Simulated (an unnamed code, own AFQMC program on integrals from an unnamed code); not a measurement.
# C3H9N+ (doublet): quantum Monte Carlo beside coupled cluster as a vertical ion, def2-TZVP

How near does AFQMC come to the top of the ladder for C3H9N+ (doublet)?

Computed with the unnamed code, Gaussian basis, and an in-house AFQMC program on its integrals; all values are calculated. Level: def2-TZVP, frozen cores.

Plan: PBE (unrestricted); CCSD(T) on UHF; r2SCAN (unrestricted); PBE0 (unrestricted); B3LYP (unrestricted); CCSD(T) on UHF; wB97M-V (unrestricted); B2PLYP (unrestricted); MP2 on UHF; Phaseless AFQMC, CISD trial on UHF.

1 further run of the same task is left out (it didn't finish).

### Step 1. The geometry

The geometry is that of the parent species, a PBE0/def2-SVP stationary point (not a proven minimum); the ion is not relaxed.

13 atoms, charge 1, spin multiplicity 2.

Atoms are counted from 1 here; the program's logs count them from 0.

Bond lengths: C1–C2 1.522 Å, C1–H5 1.102 Å, C1–H6 1.101 Å, C1–H7 1.101 Å, C2–C3 1.522 Å, C2–N4 1.456 Å, C2–H8 1.114 Å, C3–H9 1.101 Å, C3–H10 1.102 Å, C3–H11 1.101 Å, N4–H12 1.019 Å, N4–H13 1.019 Å. Angles: C2–C1–H5 111.2°, C2–C1–H6 110.1°, C2–C1–H7 111.3°, H5–C1–H6 107.8°, H5–C1–H7 107.6°, H6–C1–H7 108.8°, C1–C2–C3 111.5°, C1–C2–N4 109.0°, C1–C2–H8 107.3°, C3–C2–N4 109.0°, C3–C2–H8 107.3°, N4–C2–H8 112.6°, C2–C3–H9 111.3°, C2–C3–H10 111.2°, C2–C3–H11 110.1°, H9–C3–H10 107.6°, H9–C3–H11 108.8°, H10–C3–H11 107.8° and more.

### Step 2. PBE (unrestricted)

in.yaml

```yaml
crystal:
  periodic: [false, false, false]
  atoms:
    - {symbol: C, position_ang: [-0.812689, 0.918909, -0.659720]}
    - {symbol: C, position_ang: [-0.092456, -0.315703, -0.138022]}
    - {symbol: C, position_ang: [1.389901, -0.048388, 0.077231]}
    - {symbol: N, position_ang: [-0.690921, -0.714191, 1.127619]}
    - {symbol: H, position_ang: [-1.882705, 0.714133, -0.827644]}
    - {symbol: H, position_ang: [-0.737709, 1.738866, 0.071680]}
    - {symbol: H, position_ang: [-0.384633, 1.257080, -1.615580]}
    - {symbol: H, position_ang: [-0.177611, -1.104949, -0.919477]}
    - {symbol: H, position_ang: [1.879650, 0.262953, -0.857903]}
    - {symbol: H, position_ang: [1.908320, -0.950793, 0.440509]}
    - {symbol: H, position_ang: [1.526774, 0.744182, 0.829558]}
    - {symbol: H, position_ang: [-1.676069, -0.937811, 0.997293]}
    - {symbol: H, position_ang: [-0.249842, -1.564288, 1.474455]}
basis:
  gaussian: {orbitals: def2-TZVP}
total_charge: 1
magnetization: {spin_polarized: true, initial_magnetization: 1}
hamiltonian: {xc: {name: PBE}}
output: {orbitals: {seedname: orbitals}}
```

Command:

```bash
dft run in.yaml --threads 1 --pin off --events-out ev --progress --plain --max-ram 8192MiB --backend cpu
```

What it wrote:

```text
Functional definition: PBE
  name "PBE"
  cite "Perdew, Burke & Ernzerhof, Phys. Rev. Lett. 77, 3865 (1996) doi:10.1103/PhysRevLett.77.3865"
  parent pbe
  parameter kappa = 0.804
  parameter beta = 0.06672455060314922
  exchange = pbe_x(kappa = kappa, mu = beta*pi^2/3)
  correlation = pbe_c(beta = beta)
1091 factors; their error is unknown
mean field evaluation 1: about -4711.6860 eV, gradient 7.0e1 eV
mean field evaluation 2: about -4671.6170 eV, gradient 1.1e2 eV
mean field evaluation 4: about -4731.4872 eV, gradient 2.5e1 eV
mean field evaluation 8: about -4734.2248 eV, gradient 1.2e-1 eV
mean field evaluation 16: about -4734.1785 eV, gradient 6.5e-3 eV
mean field evaluation 32: about -4732.5364 eV, gradient 5.2e0 eV
mean field -4734.17853905 eV, -173.9778523686 hartree, gradient 1.2e-5 eV, S^2 0.752669; 4 other end points of the search recorded, 0 dependent functions left out
reference -4734.17857676 eV, -173.9778537544 hartree; 17, 16 occupied and 161, 162 virtual orbitals, 1091 factors
Total energy: -4734.17857676 eV, -173.9778537544 hartree
```

Wall time 9.5 s (1 thread of AMD EPYC 7R13 (Zen 3), shared host); peak memory 4.8 GiB.

From the report: ⟨S²⟩ of the determinant 0.753 (pure doublet: 0.75).

### Step 3. CCSD(T) on UHF

Edit in.yaml of step 2 so:

```diff
@@ -20,3 +20,2 @@
 magnetization: {spin_polarized: true, initial_magnetization: 1}
-hamiltonian: {xc: {name: PBE}}
-output: {orbitals: {seedname: orbitals}}
+correlation: {method: ccsd_t, electrons: outside_noble_gas, hamiltonian_folder: ham}
```

Command:

```bash
dft run in.yaml --threads 1 --pin off --events-out ev --progress --plain --max-ram 24576MiB --backend cuda --devices 0, --max-vram 18GiB
```

What it wrote (excerpt; [...] marks lines left out):

```text
Functional definition: HF
  name "HF"
  cite "Fock, Z. Phys. 61, 126 (1930) doi:10.1007/BF01340294"
  parent pbe
[...]
1246 factors; integrals over basis functions are off by at most 1.2e-3 eV
[...]
mean field -4709.07924933 eV, -173.0554704842 hartree, gradient 2.0e-6 eV, S^2 0.762080; 2 other end points of the search recorded, 0 dependent functions left out
determinant -4709.07924933 eV, -173.0554704842 hartree, with singles and doubles -4729.18104386 eV, -173.7941978079 hartree
determinant -4706.04535790 eV, -172.9439770306 hartree, with singles and doubles -4726.58297074 eV, -173.6987203818 hartree
4 core orbitals not correlated: weight in the atoms' cores, before any rotation towards them, 1.000 or more for the frozen orbitals, at most 0.000 for the correlated occupied ones
reference -4709.07924933 eV, -173.0554704842 hartree; 13, 12 occupied and 161, 162 virtual orbitals, 1246 factors
second order -18.38534675 eV of doubles, -0.00000000 eV of singles
cycle   1  -19.90053044 eV  change    -1.3e0 eV  update   2.5e-2
[...]
cycle  10  -19.94899171 eV  change   -3.9e-7 eV  update   2.9e-5
perturbative correction -0.72700311 eV, -0.0267168717 hartree
Total energy: -4729.75524415 eV, -173.8152992794 hartree
```

Run time: 19 s. Hardware: 1 × NVIDIA H100 80GB HBM3 with 1 thread of AMD EPYC 7R13 (Zen 3), shared host; peak host memory 4.8 GiB.

From the report: ⟨S²⟩ of the determinant 0.762 (pure doublet: 0.75); correlation -20.6760 eV; T1 0.024; largest double amplitude 0.02.

This run also writes the integrals to the folder ham.

### Step 4. r2SCAN (unrestricted)

Edit in.yaml of step 3 so:

```diff
@@ -20,2 +20,2 @@
 magnetization: {spin_polarized: true, initial_magnetization: 1}
-correlation: {method: ccsd_t, electrons: outside_noble_gas, hamiltonian_folder: ham}
+hamiltonian: {xc: {name: r2SCAN}}
```

Command:

```bash
dft run in.yaml --threads 1 --pin off --events-out ev --progress --plain --max-ram 8192MiB --backend cpu
```

What it wrote:

```text
Functional definition: r2SCAN
  name "r2SCAN"
  cite "Furness, Kaplan, Ning, Perdew & Sun, J. Phys. Chem. Lett. 11, 8208 (2020) doi:10.1021/acs.jpclett.0c02405"
  cite "Furness, Kaplan, Ning, Perdew & Sun, J. Phys. Chem. Lett. 11, 9248 (2020) doi:10.1021/acs.jpclett.0c03077"
  parent r2scan
  parameter k0 = 0.174
  parameter k1 = 0.065
  parameter a1 = 4.9479
  exchange = r2scan_x(k0 = k0, k1 = k1, a1 = a1)
  correlation = r2scan_c
1091 factors; their error is unknown
mean field evaluation 1: about -4719.1101 eV, gradient 6.4e1 eV
mean field evaluation 2: about -4698.7606 eV, gradient 8.4e1 eV
mean field evaluation 4: about -4737.3287 eV, gradient 9.9e0 eV
mean field evaluation 8: about -4737.7737 eV, gradient 1.3e-1 eV
mean field evaluation 16: about -4737.7319 eV, gradient 1.2e-3 eV
mean field -4737.73189331 eV, -174.1084357291 hartree, gradient 3.4e-5 eV, S^2 0.755938; 1 other end points of the search recorded, 0 dependent functions left out
reference -4737.73190616 eV, -174.1084362015 hartree; 17, 16 occupied and 161, 162 virtual orbitals, 1091 factors
Total energy: -4737.73190616 eV, -174.1084362015 hartree
```

It took 14 s on 1 thread of AMD EPYC 7R13 (Zen 3), shared host; peak memory 4.8 GiB.

From the report: ⟨S²⟩ of the determinant 0.756 (pure doublet: 0.75).

### Step 5. PBE0 (unrestricted)

Edit in.yaml of step 4 so:

```diff
@@ -20,2 +20,3 @@
 magnetization: {spin_polarized: true, initial_magnetization: 1}
-hamiltonian: {xc: {name: r2SCAN}}
+hamiltonian: {xc: {name: PBE0}}
+output: {orbitals: {seedname: orbitals}}
```

Same command.

What it wrote:

```text
Functional definition: PBE0
  name "PBE0"
  cite "Adamo & Barone, J. Chem. Phys. 110, 6158 (1999) doi:10.1063/1.478522"
  cite "Perdew, Burke & Ernzerhof, Phys. Rev. Lett. 77, 3865 (1996) doi:10.1103/PhysRevLett.77.3865"
  parent pbe
  parameter a = 0.25
  parameter kappa = 0.804
  parameter beta = 0.06672455060314922
  exchange = (1 - a)*pbe_x(kappa = kappa, mu = beta*pi^2/3) + a*exact_x
  correlation = pbe_c(beta = beta)
1091 factors; their error is unknown
mean field evaluation 1: about -4720.1247 eV, gradient 5.7e1 eV
mean field evaluation 2: about -4715.3315 eV, gradient 6.3e1 eV
mean field evaluation 4: about -4734.7927 eV, gradient 3.2e0 eV
mean field evaluation 8: about -4734.8403 eV, gradient 2.6e-1 eV
mean field evaluation 16: about -4734.8188 eV, gradient 2.1e-4 eV
mean field -4734.81876698 eV, -174.0013803109 hartree, gradient 6.4e-5 eV, S^2 0.755348; 0 other end points of the search recorded, 0 dependent functions left out
reference -4734.81879505 eV, -174.0013813426 hartree; 17, 16 occupied and 161, 162 virtual orbitals, 1091 factors
Total energy: -4734.81879505 eV, -174.0013813426 hartree
```

Wall time 7 s (1 thread of AMD EPYC 7R13 (Zen 3), shared host); peak memory 4.8 GiB.

From the report: ⟨S²⟩ of the determinant 0.755 (pure doublet: 0.75).

### Step 6. B3LYP (unrestricted)

Edit in.yaml of step 5 so:

```diff
@@ -20,3 +20,2 @@
 magnetization: {spin_polarized: true, initial_magnetization: 1}
-hamiltonian: {xc: {name: PBE0}}
-output: {orbitals: {seedname: orbitals}}
+hamiltonian: {xc: {name: B3LYP}}
```

Launched as before.

What it wrote (excerpt; [...] marks lines left out):

```text
Functional definition: B3LYP
  name "B3LYP"
  cite "Stephens, Devlin, Chabalowski & Frisch, J. Phys. Chem. 98, 11623 (1994) doi:10.1021/j100096a001"
  cite "Becke, Phys. Rev. A 38, 3098 (1988) doi:10.1103/PhysRevA.38.3098"
  cite "Lee, Yang & Parr, Phys. Rev. B 37, 785 (1988) doi:10.1103/PhysRevB.37.785"
  cite "Vosko, Wilk & Nusair, Can. J. Phys. 58, 1200 (1980) doi:10.1139/p80-159"
[...]
1091 factors; their error is unknown
[...]
mean field -4740.80892723 eV, -174.2215146399 hartree, gradient 3.9e-5 eV, S^2 0.754581; 0 other end points of the search recorded, 0 dependent functions left out
reference -4740.80917080 eV, -174.2215235910 hartree; 17, 16 occupied and 161, 162 virtual orbitals, 1091 factors
Total energy: -4740.80917080 eV, -174.2215235910 hartree
```

It took 8 s on 1 thread of AMD EPYC 7R13 (Zen 3), shared host; peak memory 4.8 GiB.

From the report: ⟨S²⟩ of the determinant 0.755 (pure doublet: 0.75).

### Step 7. CCSD(T) on UHF

Edit in.yaml of step 6 so:

```diff
@@ -17,5 +17,5 @@
 basis:
-  gaussian: {orbitals: def2-TZVP}
+  gaussian: {orbitals: def2-TZVPP}
 total_charge: 1
 magnetization: {spin_polarized: true, initial_magnetization: 1}
-hamiltonian: {xc: {name: B3LYP}}
+correlation: {method: ccsd_t, electrons: outside_noble_gas}
```

Command:

```bash
dft run in.yaml --threads 1 --pin off --events-out ev --progress --plain --max-ram 24576MiB --backend cuda --devices 0, --max-vram 18GiB
```

What it wrote (excerpt; [...] marks lines left out):

```text
Functional definition: HF
  name "HF"
  cite "Fock, Z. Phys. 61, 126 (1930) doi:10.1007/BF01340294"
  parent pbe
[...]
1443 factors; integrals over basis functions are off by at most 9.9e-4 eV
[...]
mean field -4709.19279317 eV, -173.0596431435 hartree, gradient 2.2e-6 eV, S^2 0.762102; 2 other end points of the search recorded, 0 dependent functions left out
determinant -4709.19279317 eV, -173.0596431435 hartree, with singles and doubles -4729.95243402 eV, -173.8225458735 hartree
determinant -4706.16383883 eV, -172.9483311247 hartree, with singles and doubles -4727.35743157 eV, -173.7271812924 hartree
4 core orbitals not correlated: weight in the atoms' cores, before any rotation towards them, 1.000 or more for the frozen orbitals, at most 0.000 for the correlated occupied ones
reference -4709.19279317 eV, -173.0596431435 hartree; 13, 12 occupied and 233, 234 virtual orbitals, 1443 factors
second order -19.01595978 eV of doubles, -0.00000000 eV of singles
cycle   1  -20.43724149 eV  change    -1.6e0 eV  update   2.7e-2
[...]
cycle  11  -20.48883730 eV  change   -1.9e-5 eV  update   1.7e-5
perturbative correction -0.76087325 eV, -0.0279615760 hartree
Total energy: -4730.44250372 eV, -173.8405556024 hartree
```

It took 37 s on 1 × NVIDIA H100 80GB HBM3 with 1 thread of AMD EPYC 7R13 (Zen 3), shared host; peak host memory 4.8 GiB.

From the report: ⟨S²⟩ of the determinant 0.762 (pure doublet: 0.75); correlation -21.2497 eV; T1 0.024; largest double amplitude 0.02.

### Step 8. wB97M-V (unrestricted)

Edit in.yaml of step 7 so:

```diff
@@ -17,5 +17,6 @@
 basis:
-  gaussian: {orbitals: def2-TZVPP}
+  gaussian: {orbitals: def2-TZVP}
 total_charge: 1
 magnetization: {spin_polarized: true, initial_magnetization: 1}
-correlation: {method: ccsd_t, electrons: outside_noble_gas}
+hamiltonian: {xc: {name: wB97M-V}}
+output: {orbitals: {seedname: orbitals}}
```

Command:

```bash
dft run in.yaml --threads 1 --pin off --events-out ev --progress --plain --max-ram 8192MiB --backend cpu
```

What it wrote (excerpt; [...] marks lines left out):

```text
Functional definition: wB97M-V
  name "wB97M-V"
  cite "Mardirossian & Head-Gordon, J. Chem. Phys. 144, 214110 (2016) doi:10.1063/1.4952647"
  cite "Becke, J. Chem. Phys. 107, 8554 (1997) doi:10.1063/1.475007"
  cite "Vydrov & Van Voorhis, J. Chem. Phys. 133, 244103 (2010) doi:10.1063/1.3521275"
  # Of w^i u^j: cxij and so on, Table III.
[...]
  gx(w, u) = 1 - cx + cx01*u + cx10*w
  gss(w, u) = css00 + css04*u^4 + css10*w + css20*w^2 + css43*w^4*u^3
  gos(w, u) = cos00 + cos10*w + (cos20 + cos21*u)*w^2 + (cos60 + cos61*u)*w^6
[...]
      + integral(e_c_pw_mod_opposite_spin*gos(b97_w_opposite, b97_u_opposite)) + vv10(b, c)
1091 factors; their error is unknown
336 factors; integrals over basis functions are off by at most 9.2e-6 eV
[...]
mean field -4737.69457983 eV, -174.1070644842 hartree, gradient 5.9e-5 eV, S^2 0.754634; 0 other end points of the search recorded, 0 dependent functions left out
reference -4737.69462457 eV, -174.1070661283 hartree; 17, 16 occupied and 161, 162 virtual orbitals, 1091 factors
Total energy: -4737.69462457 eV, -174.1070661283 hartree
```

Wall time 23 s (1 thread of AMD EPYC 7R13 (Zen 3), shared host); peak memory 4.8 GiB.

From the report: ⟨S²⟩ of the determinant 0.755 (pure doublet: 0.75).

### Step 9. B2PLYP (unrestricted)

Edit in.yaml of step 8 so:

```diff
@@ -20,3 +20,3 @@
 magnetization: {spin_polarized: true, initial_magnetization: 1}
-hamiltonian: {xc: {name: wB97M-V}}
-output: {orbitals: {seedname: orbitals}}
+hamiltonian: {xc: {name: B2PLYP}}
+correlation: {electrons: outside_noble_gas}
```

The command is unchanged.

What it wrote (excerpt; [...] marks lines left out):

```text
Functional definition: B2PLYP
  name "B2PLYP"
  cite "Grimme, J. Chem. Phys. 124, 034108 (2006) doi:10.1063/1.2148954"
  cite "Becke, Phys. Rev. A 38, 3098 (1988) doi:10.1103/PhysRevA.38.3098"
  cite "Lee, Yang & Parr, Phys. Rev. B 37, 785 (1988) doi:10.1103/PhysRevB.37.785"
[...]
1246 factors; integrals over basis functions are off by at most 1.2e-3 eV
[...]
mean field -4729.78081790 eV, -173.8162390973 hartree, gradient 2.0e-6 eV, S^2 0.757811; 0 other end points of the search recorded, 0 dependent functions left out
4 core orbitals not correlated: weight in the atoms' cores, before any rotation towards them, 1.000 or more for the frozen orbitals, at most 0.000 for the correlated occupied ones
reference -4729.78097196 eV, -173.8162447589 hartree; 13, 12 occupied and 161, 162 virtual orbitals, 1246 factors
second order -22.49696649 eV of doubles, -0.00000000 eV of singles
Total energy: -4735.85515291 eV, -174.0394667917 hartree
```

It took 12 s on 1 thread of AMD EPYC 7R13 (Zen 3), shared host; peak memory 4.8 GiB.

From the report: ⟨S²⟩ of the determinant 0.758 (pure doublet: 0.75).

### Step 10. MP2 on UHF

Edit in.yaml of step 9 so:

```diff
@@ -17,6 +17,5 @@
 basis:
-  gaussian: {orbitals: def2-TZVP}
+  gaussian: {orbitals: "def2-QZVPP.json"}
 total_charge: 1
 magnetization: {spin_polarized: true, initial_magnetization: 1}
-hamiltonian: {xc: {name: B2PLYP}}
-correlation: {electrons: outside_noble_gas}
+correlation: {method: mp2, electrons: outside_noble_gas}
```

Command:

```bash
dft run in.yaml --threads 1 --pin off --events-out ev --progress --plain --max-ram 24576MiB --backend cuda --devices 0, --max-vram 18GiB
```

What it wrote:

```text
Functional definition: HF
  name "HF"
  cite "Fock, Z. Phys. 61, 126 (1930) doi:10.1007/BF01340294"
  parent pbe
  exchange = exact_x
  correlation = 0
2943 factors; integrals over basis functions are off by at most 8.5e-4 eV
mean field evaluation 1: about -4702.1867 eV, gradient 3.5e1 eV
mean field evaluation 2: about -4702.1883 eV, gradient 3.5e1 eV
mean field evaluation 4: about -4708.8671 eV, gradient 4.0e0 eV
mean field evaluation 8: about -4709.4157 eV, gradient 4.1e-1 eV
mean field evaluation 16: about -4706.3296 eV, gradient 2.9e0 eV
mean field -4709.41876148 eV, -173.0679473256 hartree, gradient 2.2e-6 eV, S^2 0.762187; 1 other end points of the search recorded, 0 dependent functions left out
4 core orbitals not correlated: weight in the atoms' cores, before any rotation towards them, 1.000 or more for the frozen orbitals, at most 0.000 for the correlated occupied ones
reference -4709.41876148 eV, -173.0679473256 hartree; 13, 12 occupied and 481, 482 virtual orbitals, 2943 factors
second order -20.25396111 eV of doubles, -0.00000000 eV of singles
Total energy: -4729.67272258 eV, -173.8122666676 hartree
```

Wall time 19 s (1 × NVIDIA H100 80GB HBM3 with 1 thread of AMD EPYC 7R13 (Zen 3), shared host); peak host memory 4.8 GiB.

From the report: ⟨S²⟩ of the determinant 0.762 (pure doublet: 0.75).

### Step 11. Phaseless AFQMC, CISD trial on UHF

It reads the integrals that the CCSD(T) run on this determinant wrote.

Command:

```bash
afqmc ham --method phaseless --trial cisd --walkers 300 --populations 10 --least-time 60 --time-step 0.005 --steps-per-block 50 --equilibration-blocks 28 --max-blocks 4000 --target-error 0.0003 --factor-cut 1e-05 --start spin_pure --seed 2760 --release-times 0.21,0.42,0.63,0.9 --release-step 0.03 --release-every 5 --taylor-order 6
```

What it wrote:

```text
orbitals 174  electrons 13 12  factors 1246 of 1246
reference energy -173.05547048 Eh
CCSD correlation -0.73311200 Eh in 15 cycles, weight of the determinant in the CISD state 0.7793
energy of the start -173.787670 Eh
 block  time / (1/Eh)  mean weight  energy / Eh
     1     0.250  0.9985  -173.764710
     2     0.500  0.9981  -173.780631
     3     0.750  0.9984  -173.799261
     4     1.000  0.9992  -173.802152
     5     1.250  0.9988  -173.802722
     6     1.500  1.0000  -173.804125
     7     1.750  1.0000  -173.810314
     8     2.000  0.9985  -173.803019
     9     2.250  1.0001  -173.818907
    10     2.500  0.9999  -173.819909
    11     2.750  0.9986  -173.810028
    13     3.250  0.9981  -173.814428
    15     3.750  1.0041  -173.815672
    17     4.250  1.0010  -173.810284
    19     4.750  1.0008  -173.815596
    21     5.250  1.0001  -173.812986
    23     5.750  1.0033  -173.822249
    25     6.250  0.9982  -173.811038
    27     6.750  1.0015  -173.813235
    29     7.250  1.0008  -173.813586
    31     7.750  0.9990  -173.818634
    33     8.250  1.0006  -173.818702
    35     8.750  1.0004  -173.824499
    37     9.250  1.0009  -173.813355
    39     9.750  0.9993  -173.816277
    41    10.250  0.9992  -173.820426
    43    10.750  0.9989  -173.816044
    45    11.250  0.9999  -173.823919
    47    11.750  1.0009  -173.818239
    49    12.250  0.9995  -173.818205
    51    12.750  0.9991  -173.817489
    53    13.250  1.0010  -173.822677
    55    13.750  1.0008  -173.812676
    57    14.250  0.9985  -173.822292
    59    14.750  1.0019  -173.828346
    61    15.250  1.0020  -173.814959
    63    15.750  0.9992  -173.816476
    65    16.250  0.9988  -173.815031
    67    16.750  1.0013  -173.813261
    69    17.250  0.9960  -173.816218
    71    17.750  1.0007  -173.814445
    73    18.250  1.0004  -173.821494
    75    18.750  0.9995  -173.822945
    77    19.250  1.0010  -173.822930
    79    19.750  1.0008  -173.807104
    81    20.250  1.0001  -173.815363
    83    20.750  0.9977  -173.814679
    85    21.250  0.9985  -173.803226
    87    21.750  0.9993  -173.810714
    89    22.250  0.9981  -173.821356
    91    22.750  0.9989  -173.817813
    93    23.250  1.0009  -173.817894
    95    23.750  1.0015  -173.823300
    97    24.250  1.0008  -173.818168
    99    24.750  1.0007  -173.826520
   101    25.250  0.9997  -173.813037
   103    25.750  1.0011  -173.817018
   105    26.250  1.0000  -173.834946
   107    26.750  0.9999  -173.815698
   109    27.250  1.0006  -173.817922
   111    27.750  1.0008  -173.821485
   113    28.250  0.9977  -173.811412
   115    28.750  0.9984  -173.815742
error from the spread of 10 populations
released: time / (1/Eh)  energy / Eh  error  mean overlap
  0.21  -173.818354  0.001335  0.9950
  0.42  -173.819113  0.001133  0.9956
  0.63  -173.820938  0.002342  0.9739
  0.90  -173.816469  0.002652  1.0042
energy -173.817722 +/- 0.000660 Eh
```

Energy -4729.8212 ± 0.0180 eV. Caveats: constraint bias not in the error; error above the target.

### Step 12. AFQMC on the ladder

On the UHF determinant, counted from CCSD(T) (a yardstick, not exact):

```csv
level,energy (eV),from CCSD(T) (meV),statistical error (meV)
HF,-4709.0792,+20676.0,
MP2,-4727.4646,+2290.6,
CCSD,-4729.0282,+727.0,
CCSD(T),-4729.7552,0.0,
"Phaseless AFQMC, CISD trial, step 0.005, 300 walkers",-4729.8212,-65.9,18.0
```

The functionals' totals stand on their own zeros and serve differences with other points: PBE -4734.179 eV; r2SCAN -4737.732 eV; PBE0 -4734.819 eV; B3LYP -4740.809 eV; wB97M-V -4737.695 eV; B2PLYP -4735.855 eV.

### Step 13. What came out

```
                                       quantity             value
Phaseless AFQMC, CISD trial on UHF from CCSD(T)  -65.9 ± 18.0 meV
```

In words: On UHF the phaseless walk with the CISD trial lies -65.9 meV from CCSD(T), 4 times its error bar. Error bars are statistical and leave out the constraint, the time step and what remains of the start.
